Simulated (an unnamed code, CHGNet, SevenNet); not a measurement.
# Cubic perovskite BaTiO3 (cubic high-temperature phase), cohesive energy

Reference value: 6.32 eV/atom (measured, temperature not stated, not stated; as tabulated in Evarestov et al. (2010), arXiv:1010.1170).

```csv
level (code),value (eV/atom),cell (Å³/atom),difference (eV/atom)
CHGNet 0.3.0 (CHGNet),6.15,13.15,-0.17
SevenNet-0 (SevenNet),6.15,13.14,-0.17
SevenNet-l3i5 (SevenNet),5.95,13.14,-0.37
LDA (unnamed code),7.54,12.18,+1.22
PBE (unnamed code),6.40,12.99,+0.08
PBEsol (unnamed code),6.85,12.51,+0.53
r²SCAN (unnamed code),6.45,12.74,+0.13
HSE06 (unnamed code),6.05,12.58,-0.27
PBE0 (unnamed code),6.06,12.58,-0.26
```

Leaving aside CHGNet 0.3.0, SevenNet-0, SevenNet-l3i5, HSE06, PBE0, which can be fitted to such values or carry a doubt: The reference's temperature isn't stated, so close values are not ranked against it. Off by more than 0.25 eV/atom (a bound picked here): LDA (+1.22 eV/atom), PBEsol (+0.53 eV/atom).

The reference has no zero-point or thermal correction, while the calculations are for a static lattice, so the differences are not the levels' errors alone.  Density-functional levels without +SOC have no spin–orbit coupling, which shifts binding energies of heavy elements. CHGNet 0.3.0, SevenNet-0, SevenNet-l3i5: free atoms can lie outside what these potentials were trained on. CHGNet 0.3.0, SevenNet-0, SevenNet-l3i5, LDA, PBE, PBEsol, r²SCAN, HSE06, PBE0: the relaxation could not lower the start's symmetry, so the cell can be a saddle point above a distorted one. CHGNet 0.3.0: the energies of CHGNet 0.3.0 hold corrections fitted to measured formation enthalpies. HSE06, PBE0: the free atom's electronic state is in doubt. LDA, PBE, PBEsol: the free Ti atom was taken with four unpaired electrons, while the real atom's ground state has two. Each level is taken at its own relaxed cell. Cutoffs and k meshes differ between the levels. The unnamed code's density-functional and Hartree–Fock values are scalar-relativistic unless marked +SOC, with PAW data made under PBE.

Machine-learned potentials (CHGNet 0.3.0, SevenNet-0, SevenNet-l3i5) are trained on DFT data, which may include these solids.

Differences are worked out from the printed values.

The unnamed code is a program for electronic structure.
